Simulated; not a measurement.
# SiH4 (singlet): a spread of methods, bases and active spaces at distance H1–H2 along a hydrogen transfer = 1.394 Å

Aim: run SiH4 (singlet) at one geometry under a spread of methods, basis sets, frozen cores, active spaces and options, and see what each costs and gives.

Program: an electronic-structure code, Gaussian basis. Level of theory: the settings change from run to run. These are calculated values, not measurements.

## 1. What is computed

The geometry derives from fragments relaxed apart (PBE0/def2-TZVP) and kept rigid, so it is no stationary point. A hydrogen atom is moved between rigid fragments.

5 atoms, charge 0, spin multiplicity 1.

Atoms are counted from 1 here; the program's logs count them from 0.

Bond lengths: H2–Si3 1.440 Å, Si3–H4 1.526 Å, Si3–H5 1.526 Å. Angles: H2–Si3–H4 113.7°, H2–Si3–H5 113.7°, H4–Si3–H5 91.2°.

## 2. BCCD on UHF/6-31G

The input, in.yaml:

```yaml
crystal:
  periodic: [false, false, false]
  atoms:
    - {symbol: H, position_ang: [-2.738293, 0.054876, 0.000000]}
    - {symbol: H, position_ang: [-1.344293, 0.054876, 0.000000]}
    - {symbol: Si, position_ang: [0.095707, 0.054876, 0.000000]}
    - {symbol: H, position_ang: [0.707888, -0.819409, 1.090012]}
    - {symbol: H, position_ang: [0.707888, -0.819409, -1.090012]}
basis:
  gaussian: {orbitals: 6-31G}
magnetization: {spin_polarized: true, initial_magnetization: 0}
correlation: {method: bccd, electrons: outside_noble_gas}
```

Command:

```sh
$ dft run in.yaml --threads 1 --pin off --events-out ev --progress --plain --max-ram 2393MiB
```

What it wrote (excerpt; [...] marks lines left out):

```text
Functional definition: HF
  name "HF"
  cite "Fock, Z. Phys. 61, 126 (1930) doi:10.1007/BF01340294"
  parent pbe
[...]
268 factors; integrals over basis functions are off by at most 3.7e-4 eV
[...]
mean field -7919.67674722 eV, -291.0427523106 hartree, gradient 1.7e-6 eV, S^2 0.963089; 5 other end points of the search recorded, 0 dependent functions left out
determinant -7919.67674722 eV, -291.0427523106 hartree, with singles and doubles -7921.63826937 eV, -291.1148369200 hartree
determinant -7916.45448509 eV, -290.9243363613 hartree, with singles and doubles -7920.37027738 eV, -291.0682390739 hartree
5 core orbitals not correlated: weight in the atoms' cores, before any rotation towards them, 1.000 or more for the frozen orbitals, at most 0.000 for the correlated occupied ones
reference -7919.67674722 eV, -291.0427523106 hartree; 4, 4 occupied and 12, 12 virtual orbitals, 268 factors
second order -1.37832686 eV of doubles, -0.00000000 eV of singles
cycle   1  -1.96206148 eV  change   -5.4e-4 eV  update   4.1e-3
[...]
cycle  13  -1.97334509 eV  change   -5.2e-7 eV  update   6.3e-6
Total energy: -7921.65009231 eV, -291.1152714050 hartree
```

Wall time 0.66 s (1 thread of Arm Neoverse V1, shared host).

From the report: ⟨S²⟩ of the determinant 0.963 (pure singlet: 0.00); correlation -1.9733 eV; largest double amplitude 0.13. The determinant is far from a pure spin state, so its energy mixes those of several spin states (harmless only where they are near-degenerate, as at dissociation).

## 3. MP2 on RHF/6-31++G**

Edit in.yaml of step 2 so:

```diff
@@ -9,4 +9,4 @@
 basis:
-  gaussian: {orbitals: 6-31G}
-magnetization: {spin_polarized: true, initial_magnetization: 0}
-correlation: {method: bccd, electrons: outside_noble_gas}
+  gaussian: {orbitals: "6-31++G**"}
+magnetization: {spin_polarized: false}
+correlation: {method: mp2, electrons: outside_noble_gas}
```

Launched as before.

What it wrote (excerpt; [...] marks lines left out):

```text
Functional definition: HF
  name "HF"
  cite "Fock, Z. Phys. 61, 126 (1930) doi:10.1007/BF01340294"
  parent pbe
[...]
420 factors; integrals over basis functions are off by at most 1.7e-3 eV
[...]
mean field -7918.83281680 eV, -291.0117384398 hartree, gradient 1.9e-6 eV, S^2 0.000000; 0 other end points of the search recorded, 0 dependent functions left out; unrestricted orbitals would lower it
[...]
unrestricted determinant -7920.88381709 eV, -291.0871113101 hartree, S^2 0.9624
5 core orbitals not correlated: weight in the atoms' cores, before any rotation towards them, 1.000 or more for the frozen orbitals, at most 0.000 for the correlated occupied ones
reference -7918.83281680 eV, -291.0117384398 hartree; 4, 4 occupied and 38, 38 virtual orbitals, 420 factors
second order -3.75715822 eV of doubles, -0.00000000 eV of singles
Total energy: -7922.58997502 eV, -291.1498114577 hartree
```

Run time: 0.27 s. Hardware: 1 thread of Arm Neoverse V1, shared host.

## 4. CASSCF(2,6)/6-31G

Edit in.yaml of step 3 so:

```diff
@@ -9,4 +9,4 @@
 basis:
-  gaussian: {orbitals: "6-31++G**"}
-magnetization: {spin_polarized: false}
-correlation: {method: mp2, electrons: outside_noble_gas}
+  gaussian: {orbitals: 6-31G}
+correlation: {active_space: {window: {electrons: 2, orbitals: 6}}}
+accuracy: high
```

Same command.

What it wrote:

```text
Functional definition: HF
  name "HF"
  cite "Fock, Z. Phys. 61, 126 (1930) doi:10.1007/BF01340294"
  parent pbe
  exchange = exact_x
  correlation = 0
469 factors; integrals over basis functions are off by at most 4.1e-9 eV
mean field evaluation 1: about -7917.2952 eV, gradient 6.9e0 eV
mean field evaluation 2: about -7917.2973 eV, gradient 6.9e0 eV
mean field evaluation 4: about -7917.5926 eV, gradient 3.7e-1 eV
mean field evaluation 8: about -7917.5938 eV, gradient 9.0e-7 eV
mean field -7917.59380157 eV, -290.9662054700 hartree, gradient 1.7e-8 eV, S^2 0.000000; 0 other end points of the search recorded, 0 dependent functions left out
reference -7917.59380157 eV, -290.9662054700 hartree; 9, 9 occupied and 12, 12 virtual orbitals, 469 factors
state -7919.78665397 eV, -291.0467913091 hartree
Total energy: -7919.78665397 eV, -291.0467913091 hartree
```

Run time: 0.96 s. Hardware: 1 thread of Arm Neoverse V1, shared host.

From the report: 36 determinants; active occupations 1.45, 0.55, 0.00, 0.00, 0.00, 0.00.

## 5. CISD/aug-cc-pVDZ

Edit in.yaml of step 4 so:

```diff
@@ -9,4 +9,3 @@
 basis:
-  gaussian: {orbitals: 6-31G}
-correlation: {active_space: {window: {electrons: 2, orbitals: 6}}}
-accuracy: high
+  gaussian: {orbitals: aug-cc-pVDZ}
+correlation: {active_space: {ras: {orbitals: [4, 0, 54], electrons: 8, max_holes: 2, max_particles: 2}, fixed_orbitals: true}}
```

The command is unchanged.

What it wrote:

```text
Functional definition: HF
  name "HF"
  cite "Fock, Z. Phys. 61, 126 (1930) doi:10.1007/BF01340294"
  parent pbe
  exchange = exact_x
  correlation = 0
614 factors; integrals over basis functions are off by at most 1.3e-3 eV
mean field evaluation 1: about -7918.7198 eV, gradient 8.5e0 eV
mean field evaluation 2: about -7918.7199 eV, gradient 8.5e0 eV
mean field evaluation 4: about -7919.2287 eV, gradient 5.5e-1 eV
mean field evaluation 8: about -7919.2320 eV, gradient 6.1e-4 eV
mean field -7919.23199176 eV, -291.0264078489 hartree, gradient 2.4e-6 eV, S^2 0.000000; 0 other end points of the search recorded, 0 dependent functions left out
reference -7919.23199176 eV, -291.0264078489 hartree; 9, 9 occupied and 54, 54 virtual orbitals, 614 factors
state -7924.25678165 eV, -291.2110654715 hartree
Total energy: -7924.25678165 eV, -291.2110654715 hartree
```

Run time: 1.4 s. Hardware: 1 thread of Arm Neoverse V1, shared host.

From the report: 32,675 determinants.

## 6. CCSD(T) on RHF/6-31G

Edit in.yaml of step 5 so:

```diff
@@ -9,3 +9,4 @@
 basis:
-  gaussian: {orbitals: aug-cc-pVDZ}
-correlation: {active_space: {ras: {orbitals: [4, 0, 54], electrons: 8, max_holes: 2, max_particles: 2}, fixed_orbitals: true}}
+  gaussian: {orbitals: 6-31G}
+magnetization: {spin_polarized: false}
+correlation: {method: ccsd_t, electrons: all, diis_vectors: 1}
```

The command is unchanged.

What it wrote (excerpt; [...] marks lines left out):

```text
Functional definition: HF
  name "HF"
  cite "Fock, Z. Phys. 61, 126 (1930) doi:10.1007/BF01340294"
  parent pbe
[...]
268 factors; integrals over basis functions are off by at most 3.7e-4 eV
[...]
mean field -7917.59373411 eV, -290.9662029907 hartree, gradient 1.6e-6 eV, S^2 0.000000; 1 other end points of the search recorded, 0 dependent functions left out; unrestricted orbitals would lower it
determinant -7917.59373411 eV, -290.9662029907 hartree, with singles and doubles -7921.66406511 eV, -291.1157848959 hartree
determinant -7914.31268443 eV, -290.8456266389 hartree, with singles and doubles -7919.92274825 eV, -291.0517926819 hartree
[...]
unrestricted determinant -7919.67674722 eV, -291.0427523106 hartree, S^2 0.9631
reference -7917.59373411 eV, -290.9662029907 hartree; 9, 9 occupied and 12, 12 virtual orbitals, 268 factors
second order -2.57063956 eV of doubles, -0.00000000 eV of singles
cycle   1  -3.15756383 eV  change   -7.2e-1 eV  update   1.3e-1
[...]
cycle  17  -4.06865950 eV  change    4.7e-6 eV  update   1.9e-6
perturbative correction -0.16970270 eV, -0.0062364592 hartree
WARN: these amplitudes may be one of several solutions (largest doubles amplitude 0.53, level shift 0.87 eV)
Total energy: -7921.83209631 eV, -291.1219599287 hartree
```

Run time: 0.42 s. Hardware: 1 thread of Arm Neoverse V1, shared host.

From the report: correlation -4.2384 eV; T1 0.030; largest double amplitude 0.53. The report flags that the cluster equations may have other roots.

## 7. CCSD on UHF/6-31G

Edit in.yaml of step 6 so:

```diff
@@ -9,4 +9,4 @@
 basis:
-  gaussian: {orbitals: 6-31G}
-magnetization: {spin_polarized: false}
-correlation: {method: ccsd_t, electrons: all, diis_vectors: 1}
+  gaussian: {orbitals: 6-31G, point_charges: [{charge: -0.50, position_ang: [4.591, -0.402, -0.574]}]}
+magnetization: {spin_polarized: true, initial_magnetization: 0}
+correlation: {method: ccsd, electrons: outside_noble_gas}
```

Same command.

What it wrote (excerpt; [...] marks lines left out):

```text
Functional definition: HF
  name "HF"
  cite "Fock, Z. Phys. 61, 126 (1930) doi:10.1007/BF01340294"
  parent pbe
[...]
268 factors; integrals over basis functions are off by at most 3.7e-4 eV
[...]
mean field -7919.69514417 eV, -291.0434283862 hartree, gradient 1.7e-6 eV, S^2 0.960291; 6 other end points of the search recorded, 0 dependent functions left out
determinant -7919.69514417 eV, -291.0434283862 hartree, with singles and doubles -7921.66397449 eV, -291.1157815657 hartree
determinant -7916.50149787 eV, -290.9260640491 hartree, with singles and doubles -7920.37117893 eV, -291.0682722054 hartree
determinant -7917.68869913 eV, -290.9696928909 hartree, with singles and doubles -7921.61225151 eV, -291.1138807815 hartree
5 core orbitals not correlated: weight in the atoms' cores, before any rotation towards them, 1.000 or more for the frozen orbitals, at most 0.000 for the correlated occupied ones
reference -7919.69514417 eV, -291.0434283862 hartree; 4, 4 occupied and 12, 12 virtual orbitals, 268 factors
second order -1.38172717 eV of doubles, -0.00000000 eV of singles
cycle   1  -1.96925612 eV  change   -4.3e-4 eV  update   3.5e-3
[...]
cycle  11  -1.98631829 eV  change    1.6e-7 eV  update   4.1e-6
Total energy: -7921.68146247 eV, -291.1164242371 hartree
```

Wall time 0.42 s (1 thread of Arm Neoverse V1, shared host).

From the report: ⟨S²⟩ of the determinant 0.960 (pure singlet: 0.00); correlation -1.9863 eV; T1 0.026; largest double amplitude 0.13. The determinant is far from a pure spin state, so its energy mixes those of several spin states (harmless only where they are near-degenerate, as at dissociation).

## 8. NEVPT4(SD)(4,5)/def2-mTZVP

Edit in.yaml of step 7 so:

```diff
@@ -9,4 +9,3 @@
 basis:
-  gaussian: {orbitals: 6-31G, point_charges: [{charge: -0.50, position_ang: [4.591, -0.402, -0.574]}]}
-magnetization: {spin_polarized: true, initial_magnetization: 0}
-correlation: {method: ccsd, electrons: outside_noble_gas}
+  gaussian: {orbitals: def2-mTZVP}
+correlation: {method: fic_nevpt4_sd, electrons: outside_noble_gas, active_space: {window: {electrons: 4, orbitals: 5}}}
```

The command is unchanged.

What it wrote:

```text
Functional definition: HF
  name "HF"
  cite "Fock, Z. Phys. 61, 126 (1930) doi:10.1007/BF01340294"
  parent pbe
  exchange = exact_x
  correlation = 0
329 factors; integrals over basis functions are off by at most 7.8e-4 eV
mean field evaluation 1: about -7918.6750 eV, gradient 8.6e0 eV
mean field evaluation 2: about -7918.6751 eV, gradient 8.6e0 eV
mean field evaluation 4: about -7919.1280 eV, gradient 4.7e-1 eV
mean field evaluation 8: about -7919.1296 eV, gradient 9.9e-7 eV
mean field -7919.12958920 eV, -291.0226446241 hartree, gradient 1.7e-6 eV, S^2 0.000000; 0 other end points of the search recorded, 0 dependent functions left out; unrestricted orbitals would lower it
reference -7919.12958920 eV, -291.0226446241 hartree; 9, 9 occupied and 25, 25 virtual orbitals, 329 factors
state -7921.82785146 eV, -291.1218039335 hartree
state -7921.82785146 eV, -291.1218039335 hartree; corrected -7923.91858968 eV, -291.1986371458 hartree
Total energy: -7923.91858968 eV, -291.1986371458 hartree
```

Wall time 0.84 s (1 thread of Arm Neoverse V1, shared host).

From the report: 100 determinants; active occupations 1.97, 1.45, 0.55, 0.02, 0.01.

## 9. CCSDT(Q)/6-31G

Edit in.yaml of step 8 so:

```diff
@@ -9,3 +9,6 @@
 basis:
-  gaussian: {orbitals: def2-mTZVP}
-correlation: {method: fic_nevpt4_sd, electrons: outside_noble_gas, active_space: {window: {electrons: 4, orbitals: 5}}}
+  gaussian: {orbitals: 6-31G}
+magnetization: {spin_polarized: true, initial_magnetization: 0}
+hamiltonian: {xc: {name: PBE}}
+correlation: {method: ccsdt_q, electrons: valence}
+scf: {omitted_lower_state_checks: [cluster_reference]}
```

Launched as before.

What it wrote (excerpt; [...] marks lines left out):

```text
Functional definition: PBE
  name "PBE"
  cite "Perdew, Burke & Ernzerhof, Phys. Rev. Lett. 77, 3865 (1996) doi:10.1103/PhysRevLett.77.3865"
  parent pbe
[...]
450 factors; integrals over basis functions are off by at most 6.6e-8 eV
[...]
mean field -7932.57025634 eV, -291.5165800314 hartree, gradient 2.6e-6 eV, S^2 0.784109; 4 other end points of the search recorded, 0 dependent functions left out
5 core orbitals not correlated: weight in the atoms' cores, before any rotation towards them, 1.000 or more for the frozen orbitals, at most 0.000 for the correlated occupied ones
reference -7919.15623695 eV, -291.0236239112 hartree; 4, 4 occupied and 12, 12 virtual orbitals, 450 factors
second order -1.57397846 eV of doubles, -0.26870986 eV of singles
cycle   1  -2.21665437 eV  change   -3.8e-1 eV  update   5.6e-2
[...]
cycle  24  -2.52722579 eV  change   -5.5e-7 eV  update   8.6e-7
perturbative correction -0.01005434 eV, -0.0003694902 hartree
WARN: these amplitudes may be one of several solutions (largest doubles amplitude 0.58, level shift 0.00 eV)
Total energy: -7921.69351709 eV, -291.1168672362 hartree
Checks for a lower state left out: cluster_reference
```

Run time: 4.4 s. Hardware: 1 thread of Arm Neoverse V1, shared host.

From the report: ⟨S²⟩ of the determinant 0.784 (pure singlet: 0.00); correlation -2.5373 eV; T1 0.067; largest double amplitude 0.58. The determinant is far from a pure spin state, so its energy mixes those of several spin states (harmless only where they are near-degenerate, as at dissociation). The orbitals are Kohn-Sham ones, so correlation energy and T1 don't compare with those on Hartree-Fock orbitals. The report flags that the cluster equations may have other roots.

## 10. The runs in one table

Where basis and cores are those of an earlier FCI/6-31G run (-7921.7572 eV), and the state is the same kind, the miss against it is given. † marks a result that the program doubts.

| level | correlated | functions | energy (eV) | from FCI (meV) | time |
| --- | --- | --- | --- | --- | --- |
| BCCD on UHF/6-31G | outside noble gas | 21 | -7921.6501 | 107.1 | 0.66 s |
| MP2 on RHF/6-31++G** | outside noble gas | 47 | -7922.5900 |  | 0.27 s |
| CASSCF(2,6)/6-31G |  | 21 | -7919.7867 | 1970.6 | 0.96 s |
| CISD/aug-cc-pVDZ | valence | 63 | -7924.2568 |  | 1.4 s |
| CCSD(T) on RHF/6-31G † | all | 21 | -7921.8321 |  | 0.42 s |
| CCSD on UHF/6-31G (beside a point charge) | outside noble gas | 21 | -7921.6815 |  | 0.42 s |
| NEVPT4(SD)(4,5)/def2-mTZVP | outside noble gas | 34 | -7923.9186 |  | 0.84 s |
| CCSDT(Q)/6-31G (on PBE orbitals) † | valence | 21 | -7921.6935 | 63.7 | 4.4 s |

## 11. Summary of results

```
quantity                                      value
    runs                                          8
quickest               MP2 on RHF/6-31++G**, 0.27 s
 slowest  CCSDT(Q)/6-31G (on PBE orbitals) †, 4.4 s
```

Total energies in different bases, with other cores or another treatment of relativity can't be set against each other. CCSDT(Q)/6-31G (on PBE orbitals) † took 16 times as long as MP2 on RHF/6-31++G**; the jobs differ in more than the method. Among the correlated runs with a miss given, it spans +64 to +107 meV. Hartree-Fock, CASSCF and CASCI lack dynamic correlation by design, so their misses are mostly that. Cores frozen from Kohn-Sham orbitals shift the total energy.
